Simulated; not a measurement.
Here is the system:

Mg2Sn (fluorite or antifluorite type, Fm-3m), a = b = c = 6.8165 Å, α = β = γ = 90.00°; the cell used has 3 atoms.

This is the PBE-relaxed structure.

**Question.** All from the unnamed program at the PBE level (PAW), unless another level is named. Predict the formation energy from the elements (no fitted shifts).

**Answer.** -0.19 eV/atom.

**Question.** And the density of states at the Fermi level?

**Answer.** 0.06 states/eV per atom (mean over ±0.08 eV).

The PBE relaxation kept the symmetry of its start. The measured gap is 0.36 eV (indirect, Γ–X; temperature not stated; as given in Byungki Ryu, Sungjin Park, Eun-Ae Choi et al., Journal of the Korean Physical Society (2019), arXiv:1905.06140), which this level misses. The references are the lowest solids computed at this level, not always the standard phases. Spin–orbit coupling is left out wherever it is not named.

Potentials: the later of the program's two PAW sets.
